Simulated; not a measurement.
**Al2H (doublet): trial inputs and their diagnosis**

2 inputs are run for Al2H (doublet) as typed; the log has to tell whether the result can be used and what must change.

Method: the settings change from run to run; program: unnamed code, Gaussian basis.

23 further runs of the same task are left out: 8 that didn't finish, 15 set aside as unsound or not needed.

## (1) The system

The geometry is a PBE0/def2-TZVP stationary point (not a proven minimum).

3 atoms, charge 0, spin multiplicity 2.

Atoms are counted from 1 here; the program's logs count them from 0.

Bond lengths: Al1–Al2 2.677 Å, Al1–H3 1.619 Å. Angles: Al2–Al1–H3 180.0°.

## (2) Attempt 1

Input file in.yaml:

```yaml
crystal:
  periodic: [false, false, false]
  atoms:
    - {symbol: Al, position_ang: [0.000000, 0.000000, 0.666250]}
    - {symbol: Al, position_ang: [0.000000, 0.000000, -4.392360]}
    - {symbol: H, position_ang: [0.000000, 0.000000, 3.726109]}
basis:
  gaussian: {orbitals: cc-pVDZ}
magnetization: {spin_polarized: true, initial_magnetization: 1}
hamiltonian: {pseudopotentials: {relativity: none}}
correlation: {method: ccsdt_q, electrons: valence, diis_vectors: 4}
output: {forces: true}
```

Started as:

```
$ dft run in.yaml --threads 1 --pin off --events-out ev --progress --plain --max-ram 2393MiB
```

Output:

```text
Functional definition: HF
  name "HF"
  cite "Fock, Z. Phys. 61, 126 (1930) doi:10.1007/BF01340294"
  parent pbe
  exchange = exact_x
  correlation = 0
721 factors; integrals over basis functions are off by at most 1.5e-7 eV
mean field evaluation 1: about -13174.5913 eV, gradient 8.0e0 eV
mean field evaluation 2: about -13174.6001 eV, gradient 8.0e0 eV
mean field evaluation 4: about -13176.4930 eV, gradient 1.3e0 eV
mean field evaluation 8: about -13176.5832 eV, gradient 3.5e-1 eV
mean field evaluation 16: about -13177.2081 eV, gradient 4.3e-4 eV
mean field evaluation 32: about -13177.2523 eV, gradient 2.0e-3 eV
mean field evaluation 64: about -13177.0502 eV, gradient 7.4e-2 eV
mean field evaluation 96: about -13177.2096 eV, gradient 1.0e-1 eV
mean field evaluation 128: about -13176.5556 eV, gradient 3.3e-1 eV
mean field evaluation 160: about -13177.1174 eV, gradient 1.8e0 eV
mean field evaluation 192: about -13174.2659 eV, gradient 6.2e0 eV
mean field evaluation 224: about -13177.1360 eV, gradient 4.5e-3 eV
mean field evaluation 256: about -13177.2616 eV, gradient 1.2e-6 eV
mean field evaluation 288: about -13176.9640 eV, gradient 2.9e-5 eV
mean field evaluation 320: about -13177.2523 eV, gradient 1.9e-6 eV
mean field evaluation 352: about -13176.9856 eV, gradient 3.5e-1 eV
mean field evaluation 384: about -13176.9787 eV, gradient 3.4e-1 eV
mean field evaluation 416: about -13177.2521 eV, gradient 4.8e-2 eV
mean field evaluation 448: about -13177.2609 eV, gradient 5.9e-2 eV
mean field evaluation 480: about -13177.0510 eV, gradient 1.7e-2 eV
mean field evaluation 512: about -13177.2593 eV, gradient 6.4e-2 eV
mean field evaluation 544: about -13176.1895 eV, gradient 4.7e0 eV
mean field evaluation 576: about -13177.0822 eV, gradient 8.1e-1 eV
mean field evaluation 608: about -13174.3482 eV, gradient 6.0e0 eV
mean field evaluation 640: about -13177.1225 eV, gradient 5.6e-1 eV
mean field evaluation 672: about -13177.1360 eV, gradient 2.7e-6 eV
mean field evaluation 704: about -13173.4457 eV, gradient 6.4e0 eV
mean field evaluation 736: about -13177.2493 eV, gradient 2.1e-1 eV
mean field evaluation 768: about -13177.1360 eV, gradient 3.7e-2 eV
mean field evaluation 800: about -13176.9788 eV, gradient 5.4e-4 eV
mean field evaluation 832: about -13176.7159 eV, gradient 5.6e-2 eV
mean field evaluation 864: about -13176.7160 eV, gradient 4.2e-2 eV
mean field evaluation 896: about -13176.7160 eV, gradient 4.1e-2 eV
mean field evaluation 928: about -13174.2322 eV, gradient 1.2e-2 eV
mean field evaluation 960: about -13174.7520 eV, gradient 7.7e-1 eV
mean field evaluation 992: about -13174.5874 eV, gradient 2.2e-1 eV
mean field evaluation 1024: about -13174.6253 eV, gradient 6.1e-2 eV
mean field evaluation 1056: about -13174.2908 eV, gradient 4.8e0 eV
mean field evaluation 1088: about -13174.9218 eV, gradient 5.6e0 eV
mean field evaluation 1120: about -13176.9587 eV, gradient 8.5e-4 eV
mean field evaluation 1152: about -13176.7551 eV, gradient 1.8e0 eV
mean field evaluation 1184: about -13177.0284 eV, gradient 3.9e-4 eV
mean field evaluation 1216: about -13177.1360 eV, gradient 8.5e-4 eV
mean field evaluation 1248: about -13177.0511 eV, gradient 1.7e-3 eV
mean field evaluation 1280: about -13175.1663 eV, gradient 8.1e-4 eV
mean field evaluation 1312: about -13175.2881 eV, gradient 4.8e-4 eV
mean field evaluation 1344: about -13174.8929 eV, gradient 4.3e-1 eV
mean field evaluation 1376: about -13174.9149 eV, gradient 6.6e-1 eV
mean field evaluation 1408: about -13175.2357 eV, gradient 1.9e0 eV
mean field evaluation 1440: about -13175.0044 eV, gradient 2.5e-4 eV
mean field evaluation 1472: about -13177.0626 eV, gradient 1.1e0 eV
mean field evaluation 1504: about -13177.2475 eV, gradient 2.1e-1 eV
mean field evaluation 1536: about -13176.6316 eV, gradient 6.2e-2 eV
mean field evaluation 1568: about -13176.6318 eV, gradient 6.2e-4 eV
mean field evaluation 1600: about -13176.9785 eV, gradient 7.1e-2 eV
mean field evaluation 1632: about -13177.0511 eV, gradient 3.7e-3 eV
mean field evaluation 1664: about -13174.8885 eV, gradient 1.2e0 eV
mean field evaluation 1696: about -13173.9781 eV, gradient 2.7e0 eV
mean field evaluation 1728: about -13176.7092 eV, gradient 4.5e-1 eV
mean field evaluation 1760: about -13176.9790 eV, gradient 6.9e-3 eV
mean field evaluation 1792: about -13177.0075 eV, gradient 3.2e-3 eV
mean field evaluation 1824: about -13176.9604 eV, gradient 1.7e-2 eV
mean field evaluation 1856: about -13176.9788 eV, gradient 1.4e-3 eV
mean field evaluation 1888: about -13176.5425 eV, gradient 2.9e-4 eV
mean field evaluation 1920: about -13175.9431 eV, gradient 1.6e-3 eV
mean field evaluation 1952: about -13173.8102 eV, gradient 3.2e0 eV
mean field evaluation 1984: about -13173.2254 eV, gradient 6.6e0 eV
mean field evaluation 2016: about -13175.5768 eV, gradient 3.6e0 eV
mean field evaluation 2048: about -13174.1542 eV, gradient 6.8e-2 eV
mean field evaluation 2080: about -13176.6318 eV, gradient 1.8e-2 eV
mean field evaluation 2112: about -13176.7163 eV, gradient 9.9e-5 eV
mean field evaluation 2144: about -13175.9431 eV, gradient 1.5e-2 eV
mean field evaluation 2176: about -13175.5619 eV, gradient 1.7e-1 eV
mean field evaluation 2208: about -13176.9600 eV, gradient 2.5e-1 eV
mean field evaluation 2240: about -13174.8403 eV, gradient 8.8e-2 eV
mean field evaluation 2272: about -13174.5786 eV, gradient 8.3e-2 eV
mean field evaluation 2304: about -13174.1545 eV, gradient 1.9e-3 eV
mean field evaluation 2336: about -13174.1587 eV, gradient 7.2e0 eV
mean field evaluation 2368: about -13174.6929 eV, gradient 2.3e0 eV
mean field evaluation 2400: about -13176.9587 eV, gradient 4.4e-4 eV
mean field evaluation 2432: about -13177.0073 eV, gradient 7.9e-2 eV
mean field evaluation 2464: about -13176.9792 eV, gradient 5.7e-2 eV
mean field evaluation 2496: about -13177.0079 eV, gradient 3.9e-3 eV
mean field evaluation 2528: about -13176.4945 eV, gradient 3.4e0 eV
mean field evaluation 2560: about -13173.0318 eV, gradient 5.5e0 eV
mean field evaluation 2592: about -13177.0511 eV, gradient 6.8e-3 eV
mean field evaluation 2624: about -13176.9921 eV, gradient 5.4e-4 eV
mean field evaluation 2656: about -13175.8565 eV, gradient 3.8e0 eV
mean field evaluation 2688: about -13174.6471 eV, gradient 1.3e0 eV
mean field evaluation 2720: about -13174.6874 eV, gradient 1.1e-3 eV
mean field evaluation 2752: about -13176.2393 eV, gradient 3.7e0 eV
mean field evaluation 2784: about -13176.9834 eV, gradient 2.3e-1 eV
mean field evaluation 2816: about -13176.9587 eV, gradient 1.9e-3 eV
mean field evaluation 2848: about -13177.2616 eV, gradient 9.8e-3 eV
mean field evaluation 2880: about -13175.2881 eV, gradient 3.9e-3 eV
mean field evaluation 2912: about -13177.0284 eV, gradient 1.2e-2 eV
mean field evaluation 2944: about -13175.0042 eV, gradient 3.4e-2 eV
mean field evaluation 2976: about -13174.7359 eV, gradient 2.6e-3 eV
mean field evaluation 3008: about -13174.8978 eV, gradient 6.0e0 eV
mean field evaluation 3040: about -13177.2079 eV, gradient 7.9e-2 eV
mean field evaluation 3072: about -13177.2522 eV, gradient 1.8e-2 eV
mean field evaluation 3104: about -13177.0511 eV, gradient 1.4e-3 eV
mean field evaluation 3136: about -13176.2974 eV, gradient 3.4e0 eV
mean field evaluation 3168: about -13176.9792 eV, gradient 1.2e-2 eV
mean field evaluation 3200: about -13176.9487 eV, gradient 1.1e0 eV
mean field evaluation 3232: about -13176.9999 eV, gradient 2.4e-2 eV
mean field evaluation 3264: about -13174.3491 eV, gradient 4.6e-3 eV
mean field evaluation 3296: about -13174.8955 eV, gradient 2.3e-3 eV
mean field evaluation 3328: about -13173.9551 eV, gradient 2.9e0 eV
mean field evaluation 3360: about -13175.5746 eV, gradient 6.6e-2 eV
mean field evaluation 3392: about -13172.6044 eV, gradient 7.4e0 eV
mean field evaluation 3424: about -13176.9454 eV, gradient 3.0e0 eV
mean field evaluation 3456: about -13177.0066 eV, gradient 7.6e-2 eV
mean field evaluation 3488: about -13177.2616 eV, gradient 1.2e-3 eV
mean field evaluation 3520: about -13176.9509 eV, gradient 5.5e-1 eV
mean field evaluation 3552: about -13176.7163 eV, gradient 1.4e-2 eV
mean field evaluation 3584: about -13174.1785 eV, gradient 3.8e0 eV
mean field evaluation 3616: about -13174.7863 eV, gradient 5.7e-2 eV
mean field evaluation 3648: about -13174.8009 eV, gradient 3.6e-4 eV
mean field evaluation 3680: about -13174.6259 eV, gradient 3.0e-2 eV
mean field evaluation 3712: about -13174.6155 eV, gradient 3.0e-1 eV
mean field evaluation 3744: about -13176.5425 eV, gradient 2.0e-4 eV
mean field evaluation 3776: about -13176.9734 eV, gradient 1.6e-1 eV
mean field evaluation 3808: about -13174.8890 eV, gradient 6.6e-2 eV
mean field evaluation 3840: about -13174.2536 eV, gradient 1.3e-1 eV
mean field -13177.26157254 eV, -484.2554309222 hartree, gradient 2.1e-6 eV, S^2 1.573413; 76 other end points of the search recorded, 0 dependent functions left out
determinant -13177.26157254 eV, -484.2554309222 hartree, with singles and doubles -13180.12006641 eV, -484.3604786344 hartree
determinant -13177.25225806 eV, -484.2550886215 hartree, with singles and doubles -13180.11325990 eV, -484.3602284996 hartree
determinant -13177.20807685 eV, -484.2534649919 hartree, with singles and doubles -13180.12584244 eV, -484.3606908995 hartree
determinant -13177.13602163 eV, -484.2508170113 hartree, with singles and doubles -13180.08896433 eV, -484.3593356539 hartree
determinant -13177.05111987 eV, -484.2476969291 hartree, with singles and doubles -13179.63843871 eV, -484.3427791429 hartree
determinant -13177.02844901 eV, -484.2468637906 hartree, with singles and doubles -13179.62251402 eV, -484.3421939213 hartree
determinant -13177.00786085 eV, -484.2461071896 hartree, with singles and doubles -13179.59464956 eV, -484.3411699211 hartree
determinant -13177.00754538 eV, -484.2460955964 hartree, with singles and doubles -13179.60110038 eV, -484.3414069845 hartree
determinant -13176.99213846 eV, -484.2455294022 hartree, with singles and doubles -13179.58154177 eV, -484.3406882187 hartree
determinant -13176.97931516 eV, -484.2450581548 hartree, with singles and doubles -13179.56555882 eV, -484.3401008562 hartree
determinant -13176.97879632 eV, -484.2450390879 hartree, with singles and doubles -13179.56595301 eV, -484.3401153423 hartree
determinant -13176.96402390 eV, -484.2444962112 hartree, with singles and doubles -13179.55245352 eV, -484.3396192453 hartree
determinant -13176.95869190 eV, -484.2443002638 hartree, with singles and doubles -13179.54631376 eV, -484.3393936135 hartree
determinant -13176.71632681 eV, -484.2353935113 hartree, with singles and doubles -13179.32692812 eV, -484.3313313399 hartree
determinant -13176.63181921 eV, -484.2322879141 hartree, with singles and doubles -13179.27268563 eV, -484.3293379649 hartree
determinant -13176.57182561 eV, -484.2300831900 hartree, with singles and doubles -13180.23933435 eV, -484.3648616504 hartree
determinant -13175.94308006 eV, -484.2069772174 hartree, with singles and doubles -13179.36155975 eV, -484.3326040286 hartree
determinant -13175.63906851 eV, -484.1958049988 hartree, with singles and doubles -13179.22290299 eV, -484.3275084868 hartree
determinant -13175.57474166 eV, -484.1934410308 hartree, with singles and doubles -13179.27598192 eV, -484.3294591014 hartree
determinant -13175.56015428 eV, -484.1929049543 hartree, with singles and doubles -13179.00268636 eV, -484.3194156747 hartree
determinant -13175.32071174 eV, -484.1841056032 hartree, with singles and doubles -13178.95328118 eV, -484.3176000682 hartree
determinant -13175.28808019 eV, -484.1829064158 hartree, with singles and doubles -13179.04117890 eV, -484.3208302496 hartree
determinant -13175.16631000 eV, -484.1784314440 hartree, with singles and doubles -13179.06673247 eV, -484.3217693261 hartree
determinant -13175.00441030 eV, -484.1724817399 hartree, with singles and doubles -13178.55102373 eV, -484.3028173795 hartree
determinant -13174.89546247 eV, -484.1684779809 hartree, with singles and doubles -13178.56346874 eV, -484.3032747251 hartree
determinant -13174.88852920 eV, -484.1682231879 hartree, with singles and doubles -13178.56762660 eV, -484.3034275236 hartree
determinant -13174.84018245 eV, -484.1664464777 hartree, with singles and doubles -13178.53227362 eV, -484.3021283255 hartree
determinant -13174.82930729 eV, -484.1660468227 hartree, with singles and doubles -13176.48908933 eV, -484.2270426877 hartree
determinant -13174.80085769 eV, -484.1650013192 hartree, with singles and doubles -13176.47549258 eV, -484.2265430164 hartree
determinant -13174.78637581 eV, -484.1644691199 hartree, with singles and doubles -13176.46134488 eV, -484.2260230980 hartree
determinant -13174.74604220 eV, -484.1629868871 hartree, with singles and doubles -13178.56101240 eV, -484.3031844563 hartree
determinant -13174.73589312 eV, -484.1626139156 hartree, with singles and doubles -13178.41092063 eV, -484.2976686855 hartree
determinant -13174.68737822 eV, -484.1608310257 hartree, with singles and doubles -13178.57010415 eV, -484.3035185720 hartree
determinant -13174.62597831 eV, -484.1585746208 hartree, with singles and doubles -13176.24464339 eV, -484.2180594652 hartree
determinant -13174.61822679 eV, -484.1582897575 hartree, with singles and doubles -13176.24650637 eV, -484.2181279285 hartree
determinant -13174.61135533 eV, -484.1580372360 hartree, with singles and doubles -13176.23050285 eV, -484.2175398099 hartree
determinant -13174.61091726 eV, -484.1580211371 hartree, with singles and doubles -13177.46829892 eV, -484.2630279766 hartree
determinant -13174.58194083 eV, -484.1569562730 hartree, with singles and doubles -13176.20048834 eV, -484.2164367971 hartree
determinant -13174.57860986 eV, -484.1568338621 hartree, with singles and doubles -13178.40817226 eV, -484.2975676847 hartree
determinant -13174.34906357 eV, -484.1483981918 hartree, with singles and doubles -13178.62739558 eV, -484.3056239932 hartree
determinant -13174.27739652 eV, -484.1457644763 hartree, with singles and doubles -13178.41236574 eV, -484.2977217921 hartree
determinant -13174.23216034 eV, -484.1441020773 hartree, with singles and doubles -13177.29402324 eV, -484.2566234634 hartree
determinant -13174.22408847 eV, -484.1438054413 hartree, with singles and doubles -13178.56140849 eV, -484.3031990123 hartree
determinant -13174.15448043 eV, -484.1412473934 hartree, with singles and doubles -13178.33719176 eV, -484.2949591993 hartree
determinant -13177.26157254 eV, -484.2554309222 hartree, with singles and doubles -13180.21604043 eV, -484.3640056144 hartree
determinant -13177.25225806 eV, -484.2550886215 hartree, with singles and doubles -13180.21303840 eV, -484.3638952919 hartree
determinant -13177.20807685 eV, -484.2534649919 hartree, with singles and doubles -13180.20286694 eV, -484.3635214977 hartree
determinant -13177.13602163 eV, -484.2508170113 hartree, with singles and doubles -13180.18651905 eV, -484.3629207237 hartree
determinant -13176.57182561 eV, -484.2300831900 hartree, with singles and doubles -13180.23604715 eV, -484.3647408479 hartree
10 core orbitals not correlated: weight in the atoms' cores, before any rotation towards them, 1.000 or more for the frozen orbitals, at most 0.000 for the correlated occupied ones
reference -13176.57182561 eV, -484.2300831900 hartree; 4, 3 occupied and 27, 28 virtual orbitals, 721 factors
second order -2.34354783 eV of doubles, -0.00000000 eV of singles
cycle   1  -3.03854846 eV  change   -7.0e-1 eV  update   1.2e-1
cycle   2  -3.60195544 eV  change   -5.6e-1 eV  update   7.4e-2
cycle   3  -3.75560566 eV  change   -1.5e-1 eV  update   4.3e-2
cycle   4  -3.79977329 eV  change   -4.4e-2 eV  update   2.2e-2
cycle   5  -3.81494565 eV  change   -1.5e-2 eV  update   7.6e-3
cycle   6  -3.80954284 eV  change    5.4e-3 eV  update   4.1e-3
cycle   7  -3.80875831 eV  change    7.8e-4 eV  update   3.1e-3
Error: SIGTERM received: run cancelled behind 3852 evaluations of the mean field
```

It took 79 s on 1 thread of AMD EPYC, shared host.

**Diagnosis.** The run was cut at its time limit. The coordinates are scaled by the bohr-ångström factor. The shortest distance is 3.06 Å, against 1.62 Å in the geometry of step 1. Fix: restore the coordinates in ångström.

## (3) Attempt 2

Input file in.yaml:

```yaml
crystal:
  periodic: [false, false, false]
  atoms:
    - {symbol: Al, position_ang: [0.000000, 0.000000, 0.352569]}
    - {symbol: Al, position_ang: [0.000000, 0.000000, -2.324369]}
    - {symbol: H, position_ang: [0.000000, 0.000000, 1.971799]}
basis:
  gaussian: {orbitals: def2-TZVPP}
magnetization: {spin_polarized: false, initial_magnetization: 1}
correlation: {method: ccsdtq, electrons: all}
output: {forces: true}
```

The command is unchanged.

Output:

```text
Functional definition: HF
  name "HF"
  cite "Fock, Z. Phys. 61, 126 (1930) doi:10.1007/BF01340294"
  parent pbe
  exchange = exact_x
  correlation = 0
1102 factors; integrals over basis functions are off by at most 1.8e-7 eV
mean field evaluation 1: about -13179.1423 eV, gradient 7.8e0 eV
mean field evaluation 2: about -13179.1423 eV, gradient 7.8e0 eV
mean field evaluation 4: about -13179.7726 eV, gradient 1.2e0 eV
mean field evaluation 8: about -13179.7956 eV, gradient 1.4e-1 eV
mean field evaluation 16: about -13179.1423 eV, gradient 7.8e0 eV
mean field evaluation 32: about -13179.7968 eV, gradient 2.9e-1 eV
mean field evaluation 64: about -13177.7852 eV, gradient 4.6e-1 eV
mean field evaluation 96: about -13177.3297 eV, gradient 6.7e-3 eV
mean field evaluation 128: about -13177.1497 eV, gradient 5.9e-4 eV
mean field -13179.79689793 eV, -484.3486024117 hartree, gradient 2.5e-6 eV, S^2 0.750000; 5 other end points of the search recorded, 0 dependent functions left out
mean field evaluation 160: about -13179.8715 eV, gradient 3.6e-1 eV
mean field evaluation 192: about -13179.8639 eV, gradient 7.6e-1 eV
determinant -13179.79689793 eV, -484.3486024117 hartree, with singles and doubles -13192.28968837 eV, -484.8077039924 hartree
determinant -13177.79665966 eV, -484.2750950111 hartree, with singles and doubles -13190.42433077 eV, -484.7391533651 hartree
determinant -13177.32972170 eV, -484.2579353576 hartree, with singles and doubles -13190.07887880 eV, -484.7264582392 hartree
determinant -13177.14969170 eV, -484.2513193773 hartree, with singles and doubles -13189.91814854 eV, -484.7205515113 hartree
reference -13179.79689793 eV, -484.3486024117 hartree; 14, 13 occupied and 84, 85 virtual orbitals, 1102 factors
```

Wall time 99 s (1 thread of AMD EPYC, shared host).

Diagnosis: The run was cut at its time limit. The job is too large for the time given. Cure: a smaller basis or space, or a lower level; a longer limit helps only where the log shows it near its end.

## (4) How the runs ended

| attempt | level | ended | cause | time |
| --- | --- | --- | --- | --- |
| 1 | CCSDT(Q) on UHF/cc-pVDZ | cut at its time limit | the coordinates are scaled by the bohr-ångström factor | 79 s |
| 2 | CCSDTQ on ROHF/def2-TZVPP | cut at its time limit | the job is too large for the time given | 99 s |

2 cut at its time limit.
